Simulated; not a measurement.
**CHSi (doublet): from Hartree-Fock to the top rungs at scale of all distances = 1.479, 6-31G**

How much of the correlation energy of CHSi (doublet) does each wave-function method recover here?

The runs use an electronic-structure code, Gaussian basis; 6-31G, core rule «outside noble gas», up to 6 orbitals frozen.

Plan: UHF; CCSD(T) on ROHF; CCSD(T) on UHF; BCCD(T) on ROHF; CISD; CCSDT(Q) on ROHF; CCSDT(Q) on UHF; CISDTQ; CCSDTQ on ROHF; CASSCF and MRCISD+Q, 3 electrons in 3 orbitals; CASSCF and NEVPT2, 3 electrons in 3 orbitals; CASSCF and MRCISD+Q, 9 electrons in 9 orbitals; CASSCF and NEVPT2, 9 electrons in 9 orbitals; Full CI.

12 further runs of the same task are left out: 2 for a known fault of the program, 9 that didn't finish, 1 set aside as unsound or not needed.

## Step 1: What is computed

The geometry derives from a PBE0/def2-TZVP stationary point (not a proven minimum). All distances are scaled together.

3 atoms, charge 0, spin multiplicity 2.

Atoms are counted from 1 here; the program's logs count them from 0.

No contacts short enough for the rule that draws bonds.

Geometry (Å):

```xyz
3
charge 0, multiplicity 2
Si    0.0000    0.0000    2.1911
C     0.0000    0.0000   -0.2973
H     0.0000    0.0000   -1.8938
```

In the tables R marks a restricted open-shell determinant and U an unrestricted one; 'valence' is the active space of 9 electrons in 9 orbitals; 'pair' is the active space of 3 electrons in 3 orbitals; energies count from the table's Hartree-Fock row.

## Step 2: UHF

Contents of in.yaml:

```yaml
crystal:
  periodic: [false, false, false]
  atoms:
    - {symbol: Si, position_ang: [0.000000, 0.000000, 2.191052]}
    - {symbol: C, position_ang: [0.000000, 0.000000, -0.297293]}
    - {symbol: H, position_ang: [0.000000, 0.000000, -1.893759]}
basis:
  gaussian: {orbitals: 6-31G}
magnetization: {spin_polarized: true, initial_magnetization: 1}
hamiltonian: {xc: hf}
output: {orbitals: {seedname: orbitals}}
```

Launch:

```sh
$ dft run in.yaml --threads 1 --pin off --events-out ev --progress --plain --max-ram 2393MiB
```

The log of the run:

```text
Functional definition: HF
  name "HF"
  cite "Fock, Z. Phys. 61, 126 (1930) doi:10.1007/BF01340294"
  parent pbe
  exchange = exact_x
  correlation = 0
299 factors; integrals over basis functions are off by at most 3.3e-4 eV
mean field evaluation 1: about -8895.9874 eV, gradient 9.9e0 eV
mean field evaluation 2: about -8895.9875 eV, gradient 9.9e0 eV
mean field evaluation 4: about -8897.2728 eV, gradient 2.9e0 eV
mean field evaluation 8: about -8897.0316 eV, gradient 1.2e0 eV
mean field evaluation 16: about -8899.7613 eV, gradient 2.6e-4 eV
mean field evaluation 32: about -8899.7517 eV, gradient 8.4e-2 eV
mean field evaluation 64: about -8893.8811 eV, gradient 9.3e0 eV
mean field evaluation 96: about -8899.6349 eV, gradient 1.0e0 eV
mean field evaluation 128: about -8898.5350 eV, gradient 1.8e0 eV
mean field evaluation 160: about -8897.4161 eV, gradient 1.4e0 eV
mean field evaluation 192: about -8897.5217 eV, gradient 5.2e-1 eV
mean field evaluation 224: about -8897.6348 eV, gradient 2.6e0 eV
mean field evaluation 256: about -8899.2960 eV, gradient 6.1e-1 eV
mean field -8899.76128928 eV, -327.0601949062 hartree, gradient 7.5e-6 eV, S^2 1.892325; 6 other end points of the search recorded, 0 dependent functions left out
reference -8899.76128928 eV, -327.0601949062 hartree; 11, 10 occupied and 13, 14 virtual orbitals, 299 factors
Total energy: -8899.76128928 eV, -327.0601949062 hartree
```

Run time: 0.48 s. Hardware: 1 thread of Arm Neoverse V1, shared host.

From the report: ⟨S²⟩ of the determinant 1.892 (pure doublet: 0.75). The determinant is far from a pure spin state, so its energy mixes those of several spin states (harmless only where they are near-degenerate, as at dissociation).

## Step 3: CCSD(T) on ROHF

in.yaml: that of step 2 with these lines changed.

```diff
@@ -8,4 +8,3 @@
   gaussian: {orbitals: 6-31G}
-magnetization: {spin_polarized: true, initial_magnetization: 1}
-hamiltonian: {xc: hf}
-output: {orbitals: {seedname: orbitals}}
+magnetization: {spin_polarized: false, initial_magnetization: 1}
+correlation: {method: ccsd_t, electrons: outside_noble_gas}
```

Launched as before.

The log of the run, shortened:

```text
Functional definition: HF
  name "HF"
  cite "Fock, Z. Phys. 61, 126 (1930) doi:10.1007/BF01340294"
  parent pbe
[...]
299 factors; integrals over basis functions are off by at most 3.3e-4 eV
[...]
mean field -8898.11013555 eV, -326.9995161259 hartree, gradient 1.2e-6 eV, S^2 0.750000; 17 other end points of the search recorded, 0 dependent functions left out
[...]
determinant -8898.11013555 eV, -326.9995161259 hartree, with singles and doubles -8902.95861827 eV, -327.1776945792 hartree
determinant -8897.68536431 eV, -326.9839060708 hartree, with singles and doubles -8902.55381468 eV, -327.1628183218 hartree
determinant -8897.30547814 eV, -326.9699455113 hartree, with singles and doubles -8900.99784711 eV, -327.1056375684 hartree
determinant -8896.94346650 eV, -326.9566418289 hartree, with singles and doubles -8902.81793404 eV, -327.1725245293 hartree
[...]
determinant -8897.68536431 eV, -326.9839060708 hartree, with singles and doubles -8902.79714923 eV, -327.1717607017 hartree
determinant -8896.94346650 eV, -326.9566418289 hartree, with singles and doubles -8902.90242209 eV, -327.1756294076 hartree
unrestricted determinant -8899.76128928 eV, -327.0601949062 hartree, S^2 1.8923
6 core orbitals not correlated: weight in the atoms' cores, before any rotation towards them, 1.000 or more for the frozen orbitals, at most 0.000 for the correlated occupied ones
reference -8896.94346650 eV, -326.9566418289 hartree; 5, 4 occupied and 13, 14 virtual orbitals, 299 factors
second order -5.57197786 eV of doubles, -0.00480681 eV of singles
cycle   1  -5.01162916 eV  change   -5.6e-1 eV  update   1.3e-1
[...]
cycle  24  -5.95895473 eV  change   -4.9e-7 eV  update   2.6e-6
perturbative correction -0.43261529 eV, -0.0158983188 hartree
WARN: the results are in doubt because among natural orbitals full CI differs from the method by -0.098 eV
Total energy: -8903.33503652 eV, -327.1915276947 hartree
In doubt: among natural orbitals full CI differs from the method by -0.098 eV
```

Wall time 2.9 s (1 thread of Arm Neoverse V1, shared host).

From the report: correlation -6.3916 eV; T1 0.088; largest double amplitude 0.35. The program marks this result as in doubt; its last lines say why.

## Step 4: CCSD(T) on UHF

in.yaml: that of step 3 with these lines changed.

```diff
@@ -8,3 +8,3 @@
   gaussian: {orbitals: 6-31G}
-magnetization: {spin_polarized: false, initial_magnetization: 1}
+magnetization: {spin_polarized: true, initial_magnetization: 1}
 correlation: {method: ccsd_t, electrons: outside_noble_gas}
```

Same command.

The log of the run, shortened:

```text
Functional definition: HF
  name "HF"
  cite "Fock, Z. Phys. 61, 126 (1930) doi:10.1007/BF01340294"
  parent pbe
[...]
299 factors; integrals over basis functions are off by at most 3.3e-4 eV
[...]
mean field -8899.76128928 eV, -327.0601949062 hartree, gradient 3.3e-6 eV, S^2 1.892324; 24 other end points of the search recorded, 0 dependent functions left out
determinant -8899.76128928 eV, -327.0601949062 hartree, with singles and doubles -8903.09051531 eV, -327.1825417060 hartree
determinant -8899.36373349 eV, -327.0455850003 hartree, with singles and doubles -8902.69330600 eV, -327.1679445332 hartree
determinant -8898.71581233 eV, -327.0217743368 hartree, with singles and doubles -8901.15917716 eV, -327.1115663383 hartree
determinant -8898.64052480 eV, -327.0190075714 hartree, with singles and doubles -8902.12105396 eV, -327.1469146587 hartree
[...]
determinant -8898.18936513 eV, -327.0024277593 hartree, with singles and doubles -8902.95527830 eV, -327.1775718376 hartree
determinant -8896.99622325 eV, -326.9585806037 hartree, with singles and doubles -8902.81380415 eV, -327.1723727586 hartree
6 core orbitals not correlated: weight in the atoms' cores, before any rotation towards them, 1.000 or more for the frozen orbitals, at most 0.000 for the correlated occupied ones
reference -8899.76128928 eV, -327.0601949062 hartree; 5, 4 occupied and 13, 14 virtual orbitals, 299 factors
second order -2.24808349 eV of doubles, -0.00000000 eV of singles
cycle   1  -3.37482238 eV  change    4.8e-6 eV  update   5.1e-6
[...]
cycle   5  -3.37480393 eV  change    1.6e-6 eV  update   1.7e-6
perturbative correction -0.16086503 eV, -0.0059116810 hartree
WARN: the results are in doubt because among natural orbitals full CI differs from the method by -0.090 eV
Total energy: -8903.29695824 eV, -327.1901283440 hartree
In doubt: among natural orbitals full CI differs from the method by -0.090 eV
```

Wall time 3.5 s (1 thread of Arm Neoverse V1, shared host).

From the report: ⟨S²⟩ of the determinant 1.892 (pure doublet: 0.75); correlation -3.5357 eV; T1 0.075; largest double amplitude 0.18. The determinant is far from a pure spin state, so its energy mixes those of several spin states (harmless only where they are near-degenerate, as at dissociation). Mind the lines of doubt at the end of the log.

## Step 5: BCCD(T) on ROHF

in.yaml: that of step 4 with these lines changed.

```diff
@@ -8,3 +8,3 @@
   gaussian: {orbitals: 6-31G}
-magnetization: {spin_polarized: true, initial_magnetization: 1}
-correlation: {method: ccsd_t, electrons: outside_noble_gas}
+magnetization: {spin_polarized: false, initial_magnetization: 1}
+correlation: {method: bccd_t, electrons: outside_noble_gas}
```

Launched as before.

The log of the run, shortened:

```text
Functional definition: HF
  name "HF"
  cite "Fock, Z. Phys. 61, 126 (1930) doi:10.1007/BF01340294"
  parent pbe
[...]
299 factors; integrals over basis functions are off by at most 3.3e-4 eV
[...]
mean field -8898.11013555 eV, -326.9995161259 hartree, gradient 1.2e-6 eV, S^2 0.750000; 17 other end points of the search recorded, 0 dependent functions left out
[...]
determinant -8898.11013555 eV, -326.9995161259 hartree, with singles and doubles -8902.95861827 eV, -327.1776945792 hartree
determinant -8897.68536431 eV, -326.9839060708 hartree, with singles and doubles -8902.55381468 eV, -327.1628183218 hartree
determinant -8897.30547814 eV, -326.9699455113 hartree, with singles and doubles -8900.99784711 eV, -327.1056375684 hartree
determinant -8896.94346650 eV, -326.9566418289 hartree, with singles and doubles -8902.81793404 eV, -327.1725245293 hartree
[...]
determinant -8897.68536431 eV, -326.9839060708 hartree, with singles and doubles -8902.79714923 eV, -327.1717607017 hartree
determinant -8896.94346650 eV, -326.9566418289 hartree, with singles and doubles -8902.90242209 eV, -327.1756294076 hartree
unrestricted determinant -8899.76128928 eV, -327.0601949062 hartree, S^2 1.8923
6 core orbitals not correlated: weight in the atoms' cores, before any rotation towards them, 1.000 or more for the frozen orbitals, at most 0.000 for the correlated occupied ones
reference -8896.94346650 eV, -326.9566418289 hartree; 5, 4 occupied and 13, 14 virtual orbitals, 299 factors
second order -5.57197786 eV of doubles, -0.00480681 eV of singles
cycle   1  -5.90191165 eV  change    5.7e-2 eV  update   4.7e-2
[...]
cycle  26  -6.10827834 eV  change    7.0e-7 eV  update   2.3e-6
perturbative correction -0.27477960 eV, -0.0100979639 hartree
WARN: the results are in doubt because among natural orbitals full CI differs from the method by -0.115 eV
Total energy: -8903.32652443 eV, -327.1912148813 hartree
In doubt: among natural orbitals full CI differs from the method by -0.115 eV
```

It took 3.3 s on 1 thread of Arm Neoverse V1, shared host.

From the report: correlation -6.3831 eV; largest double amplitude 0.21. The program marks this result as in doubt; its last lines say why.

## Step 6: CISD

in.yaml: that of step 5 with these lines changed.

```diff
@@ -9,2 +9,2 @@
 magnetization: {spin_polarized: false, initial_magnetization: 1}
-correlation: {method: bccd_t, electrons: outside_noble_gas}
+correlation: {active_space: {ras: {orbitals: [4, 1, 13], electrons: 9, max_holes: 2, max_particles: 2}, fixed_orbitals: true}}
```

The command is unchanged.

The log of the run:

```text
Functional definition: HF
  name "HF"
  cite "Fock, Z. Phys. 61, 126 (1930) doi:10.1007/BF01340294"
  parent pbe
  exchange = exact_x
  correlation = 0
299 factors; integrals over basis functions are off by at most 3.3e-4 eV
mean field evaluation 1: about -8896.0639 eV, gradient 1.2e1 eV
mean field evaluation 2: about -8896.0639 eV, gradient 1.2e1 eV
mean field evaluation 4: about -8896.9054 eV, gradient 1.8e0 eV
mean field evaluation 8: about -8896.9438 eV, gradient 3.1e-1 eV
mean field evaluation 16: about -8898.1101 eV, gradient 8.2e-5 eV
mean field evaluation 32: about -8895.7506 eV, gradient 1.2e-1 eV
mean field evaluation 64: about -8895.9094 eV, gradient 1.1e0 eV
mean field evaluation 96: about -8897.1875 eV, gradient 2.9e0 eV
mean field evaluation 128: about -8898.0702 eV, gradient 2.2e0 eV
mean field -8898.11013555 eV, -326.9995161259 hartree, gradient 1.2e-6 eV, S^2 0.750000; 15 other end points of the search recorded, 0 dependent functions left out
reference -8898.11013555 eV, -326.9995161259 hartree; 11, 10 occupied and 13, 14 virtual orbitals, 299 factors
state -8902.16286728 eV, -327.1484512699 hartree
Total energy: -8902.16286728 eV, -327.1484512699 hartree
```

Run time: 0.96 s. Hardware: 1 thread of Arm Neoverse V1, shared host.

From the report: 2,264 determinants.

## Step 7: CCSDT(Q) on ROHF

in.yaml: that of step 6 with these lines changed.

```diff
@@ -9,2 +9,2 @@
 magnetization: {spin_polarized: false, initial_magnetization: 1}
-correlation: {active_space: {ras: {orbitals: [4, 1, 13], electrons: 9, max_holes: 2, max_particles: 2}, fixed_orbitals: true}}
+correlation: {method: ccsdt_q, electrons: outside_noble_gas}
```

Same command.

The log of the run, shortened:

```text
Functional definition: HF
  name "HF"
  cite "Fock, Z. Phys. 61, 126 (1930) doi:10.1007/BF01340294"
  parent pbe
[...]
499 factors; integrals over basis functions are off by at most 3.8e-8 eV
[...]
mean field -8898.11018169 eV, -326.9995178213 hartree, gradient 3.2e-6 eV, S^2 0.750000; 17 other end points of the search recorded, 0 dependent functions left out
[...]
determinant -8898.11018169 eV, -326.9995178213 hartree, with singles and doubles -8902.95864125 eV, -327.1776954239 hartree
determinant -8897.68542098 eV, -326.9839081533 hartree, with singles and doubles -8902.55385846 eV, -327.1628199306 hartree
determinant -8897.30554621 eV, -326.9699480131 hartree, with singles and doubles -8900.99790694 eV, -327.1056397671 hartree
determinant -8896.94353076 eV, -326.9566441905 hartree, with singles and doubles -8902.81796685 eV, -327.1725257350 hartree
[...]
determinant -8897.68542098 eV, -326.9839081533 hartree, with singles and doubles -8902.79719424 eV, -327.1717623556 hartree
determinant -8896.94353076 eV, -326.9566441905 hartree, with singles and doubles -8902.90245076 eV, -327.1756304614 hartree
unrestricted determinant -8899.76132229 eV, -327.0601961194 hartree, S^2 1.8923
6 core orbitals not correlated: weight in the atoms' cores, before any rotation towards them, 1.000 or more for the frozen orbitals, at most 0.000 for the correlated occupied ones
reference -8896.94353076 eV, -326.9566441905 hartree; 5, 4 occupied and 13, 14 virtual orbitals, 499 factors
second order -5.57203726 eV of doubles, -0.00480664 eV of singles
cycle   1  -5.01164976 eV  change   -5.6e-1 eV  update   1.4e-1
[...]
cycle  40  -6.41272222 eV  change   -1.9e-7 eV  update   3.7e-7
perturbative correction -0.12395229 eV, -0.0045551625 hartree
WARN: these amplitudes may be one of several solutions (largest doubles amplitude 0.39, level shift 3.12 eV)
Total energy: -8903.48020527 eV, -327.1968625480 hartree
```

Wall time 11 s (1 thread of Arm Neoverse V1, shared host).

From the report: correlation -6.5367 eV; T1 0.081; largest double amplitude 0.39. The report flags that the cluster equations may have other roots.

## Step 8: CCSDT(Q) on UHF

in.yaml: that of step 7 with these lines changed.

```diff
@@ -8,3 +8,3 @@
   gaussian: {orbitals: 6-31G}
-magnetization: {spin_polarized: false, initial_magnetization: 1}
+magnetization: {spin_polarized: true, initial_magnetization: 1}
 correlation: {method: ccsdt_q, electrons: outside_noble_gas}
```

The command is unchanged.

The log of the run, shortened:

```text
Functional definition: HF
  name "HF"
  cite "Fock, Z. Phys. 61, 126 (1930) doi:10.1007/BF01340294"
  parent pbe
[...]
499 factors; integrals over basis functions are off by at most 3.8e-8 eV
[...]
mean field -8899.76132229 eV, -327.0601961194 hartree, gradient 3.9e-6 eV, S^2 1.892317; 24 other end points of the search recorded, 0 dependent functions left out
determinant -8899.76132229 eV, -327.0601961194 hartree, with singles and doubles -8903.09055339 eV, -327.1825431054 hartree
determinant -8899.36376906 eV, -327.0455863076 hartree, with singles and doubles -8902.69335628 eV, -327.1679463811 hartree
determinant -8898.71587970 eV, -327.0217768126 hartree, with singles and doubles -8901.15921756 eV, -327.1115678230 hartree
determinant -8898.64058886 eV, -327.0190099252 hartree, with singles and doubles -8902.12111635 eV, -327.1469169515 hartree
[...]
determinant -8899.36376906 eV, -327.0455863076 hartree, with singles and doubles -8902.81254418 eV, -327.1723264554 hartree
determinant -8898.18941986 eV, -327.0024297705 hartree, with singles and doubles -8902.95532245 eV, -327.1775734603 hartree
determinant -8896.99629474 eV, -326.9585832310 hartree, with singles and doubles -8902.81383792 eV, -327.1723739995 hartree
6 core orbitals not correlated: weight in the atoms' cores, before any rotation towards them, 1.000 or more for the frozen orbitals, at most 0.000 for the correlated occupied ones
reference -8899.76132229 eV, -327.0601961194 hartree; 5, 4 occupied and 13, 14 virtual orbitals, 499 factors
second order -2.24812111 eV of doubles, -0.00000000 eV of singles
cycle   1  -2.71387866 eV  change   -4.7e-1 eV  update   1.0e-1
[...]
cycle  42  -3.66907932 eV  change    3.4e-7 eV  update   2.7e-7
perturbative correction -0.06266642 eV, -0.0023029484 hartree
Total energy: -8903.49306803 eV, -327.1973352457 hartree
```

It took 8 s on 1 thread of Arm Neoverse V1, shared host.

From the report: ⟨S²⟩ of the determinant 1.892 (pure doublet: 0.75); correlation -3.7317 eV; T1 0.102; largest double amplitude 0.36. The determinant is far from a pure spin state, so its energy mixes those of several spin states (harmless only where they are near-degenerate, as at dissociation).

## Step 9: CISDTQ

in.yaml: that of step 8 with these lines changed.

```diff
@@ -8,3 +8,3 @@
   gaussian: {orbitals: 6-31G}
-magnetization: {spin_polarized: true, initial_magnetization: 1}
-correlation: {method: ccsdt_q, electrons: outside_noble_gas}
+magnetization: {spin_polarized: false, initial_magnetization: 1}
+correlation: {active_space: {ras: {orbitals: [4, 1, 13], electrons: 9, max_holes: 4, max_particles: 4}, fixed_orbitals: true}}
```

The command is unchanged.

The log of the run:

```text
Functional definition: HF
  name "HF"
  cite "Fock, Z. Phys. 61, 126 (1930) doi:10.1007/BF01340294"
  parent pbe
  exchange = exact_x
  correlation = 0
299 factors; integrals over basis functions are off by at most 3.3e-4 eV
mean field evaluation 1: about -8896.0639 eV, gradient 1.2e1 eV
mean field evaluation 2: about -8896.0639 eV, gradient 1.2e1 eV
mean field evaluation 4: about -8896.9054 eV, gradient 1.8e0 eV
mean field evaluation 8: about -8896.9438 eV, gradient 3.1e-1 eV
mean field evaluation 16: about -8898.1101 eV, gradient 8.2e-5 eV
mean field evaluation 32: about -8895.7506 eV, gradient 1.2e-1 eV
mean field evaluation 64: about -8895.9094 eV, gradient 1.1e0 eV
mean field evaluation 96: about -8897.1875 eV, gradient 2.9e0 eV
mean field evaluation 128: about -8898.0702 eV, gradient 2.2e0 eV
mean field -8898.11013555 eV, -326.9995161259 hartree, gradient 1.2e-6 eV, S^2 0.750000; 15 other end points of the search recorded, 0 dependent functions left out
reference -8898.11013555 eV, -326.9995161259 hartree; 11, 10 occupied and 13, 14 virtual orbitals, 299 factors
state -8903.37991017 eV, -327.1931767712 hartree
Total energy: -8903.37991017 eV, -327.1931767712 hartree
```

Run time: 18 s. Hardware: 1 thread of Arm Neoverse V1, shared host.

From the report: 257,642 determinants.

## Step 10: CCSDTQ on ROHF

in.yaml: that of step 9 with these lines changed.

```diff
@@ -9,2 +9,2 @@
 magnetization: {spin_polarized: false, initial_magnetization: 1}
-correlation: {active_space: {ras: {orbitals: [4, 1, 13], electrons: 9, max_holes: 4, max_particles: 4}, fixed_orbitals: true}}
+correlation: {method: ccsdtq, electrons: outside_noble_gas}
```

Launched as before.

The log of the run, shortened:

```text
Functional definition: HF
  name "HF"
  cite "Fock, Z. Phys. 61, 126 (1930) doi:10.1007/BF01340294"
  parent pbe
[...]
499 factors; integrals over basis functions are off by at most 3.8e-8 eV
[...]
mean field -8898.11018169 eV, -326.9995178213 hartree, gradient 3.2e-6 eV, S^2 0.750000; 17 other end points of the search recorded, 0 dependent functions left out
[...]
determinant -8898.11018169 eV, -326.9995178213 hartree, with singles and doubles -8902.95864125 eV, -327.1776954239 hartree
determinant -8897.68542098 eV, -326.9839081533 hartree, with singles and doubles -8902.55385846 eV, -327.1628199306 hartree
determinant -8897.30554621 eV, -326.9699480131 hartree, with singles and doubles -8900.99790694 eV, -327.1056397671 hartree
determinant -8896.94353076 eV, -326.9566441905 hartree, with singles and doubles -8902.81796685 eV, -327.1725257350 hartree
[...]
determinant -8898.11018169 eV, -326.9995178213 hartree, with singles and doubles -8903.02553448 eV, -327.1801537048 hartree
determinant -8897.68542098 eV, -326.9839081533 hartree, with singles and doubles -8902.79719424 eV, -327.1717623556 hartree
determinant -8896.94353076 eV, -326.9566441905 hartree, with singles and doubles -8902.90245076 eV, -327.1756304614 hartree
unrestricted determinant -8899.76132229 eV, -327.0601961194 hartree, S^2 1.8923
6 core orbitals not correlated: weight in the atoms' cores, before any rotation towards them, 1.000 or more for the frozen orbitals, at most 0.000 for the correlated occupied ones
reference -8896.94353076 eV, -326.9566441905 hartree; 5, 4 occupied and 13, 14 virtual orbitals, 499 factors
second order -5.57203726 eV of doubles, -0.00480664 eV of singles
cycle   1  -5.01164976 eV  change   -5.6e-1 eV  update   1.4e-1
[...]
cycle  44  -6.52418813 eV  change    1.9e-7 eV  update   3.2e-7
WARN: these amplitudes may be one of several solutions (largest doubles amplitude 0.40, level shift 3.12 eV)
Total energy: -8903.46771889 eV, -327.1964036820 hartree
```

Wall time 1.7 min (1 thread of Arm Neoverse V1, shared host); peak memory 0.45 GiB.

From the report: correlation -6.5242 eV; T1 0.081; largest double amplitude 0.40. The report flags that the cluster equations may have other roots.

[end of part 1 of 2]
